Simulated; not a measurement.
According to the unnamed program at the PBEsol level (PAW), Sn in the β-Sn type structure (I4_1/amd) relaxes to a = 5.857 Å, c = 3.135 Å.

Electronic character: metallic (no gap). Gap from PBEsol with spin–orbit coupling: none (metallic).

An equation-of-state fit gives a bulk modulus of 56.2 GPa. The relaxed-ion elastic constants in GPa are C11 = 73.6, C12 = 61.6, C13 = 31.3, C33 = 108, C44 = 23.2, C66 = 23.1. The elastic constants imply a Debye temperature near 180 K. The highest mode at Γ lies at 3.91 THz.

Measured, for comparison: B₀ (GPa) 57.0 [temperature not stated; as given in Tao Chen, Fengbo Yuan, Jianchuan Liu et al., Physical Review Materials (2023), arXiv:2209.05059] against 56.2; C11 (GPa) 75.3 [temperature not stated; as given in Daniel N. Blaschke, Journal of Physics and Chemistry of Solids (2018), arXiv:1804.01586] against 73.6; C12 (GPa) 61.6 [temperature not stated; as given in Daniel N. Blaschke, Journal of Physics and Chemistry of Solids (2018), arXiv:1804.01586] against 61.6. The calculation is for a static lattice.

Symmetry was held in the PBEsol relaxation. As this level gives no gap, shear constants depend on the k-mesh and smearing (Fermi–Dirac, 0.1 eV here). As this level gives no gap, phonon frequencies hold no LO–TO term and depend on the k-mesh and smearing (Fermi–Dirac, 0.1 eV here). Axis ratios of metals converge slowly with the k-mesh, so a and c are less sure than the volume. On the denser mesh and wider smearing of the elastic run this cell carries a stress of 0.4 GPa. Scalar-relativistic: spin–orbit coupling is off unless named, which matters more the heavier the elements.

Potentials: the earlier of the program's two PAW sets. The files were generated under PBE; for other functionals the program regenerates the frozen cores, and for LDA and PBEsol the local potential too.
